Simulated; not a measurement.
In r²SCAN+D4 in a plane-wave PAW code, W in the bcc (W type) structure (Im-3m) relaxes to a = 3.162 Å.

Electronic character: metallic (no gap).

The bulk modulus is 324 GPa. The relaxed-ion elastic constants in GPa are C11 = 563, C12 = 205, C44 = 154. The elastic constants imply a Debye temperature near 385 K.

Measured, for comparison: a (Å) 3.160 [static lattice; 0 K; as given in Daniel Mejia-Rodriguez, S. B. Trickey, Physical review. B. (2018), arXiv:1807.09216] against 3.162; B₀ (GPa) 312 [static lattice; 0 K; as given in Vázquez-Parga, Fernández-Martínez, Viñes, J. Chem. Theory Comput. (2023), doi:10.1021/acs.jctc.3c00612] against 324; C11 (GPa) 533 [0 K or low temperature; 0 K; as given in Rui Wang, Xiaoxiao Ma, Linfeng Zhang et al., Physical Review Materials (2022), arXiv:2209.12322] against 563. The calculation is for a static lattice.

Symmetry was held in the r²SCAN+D4 relaxation. The run is not spin-polarised. The pairwise dispersion correction was not fitted to metals. As this level gives no gap, shear constants depend on the k-mesh and smearing (Fermi–Dirac, 0.1 eV here). Spin–orbit coupling is left out wherever it is not named.

Potentials: the later of the program's two PAW sets.
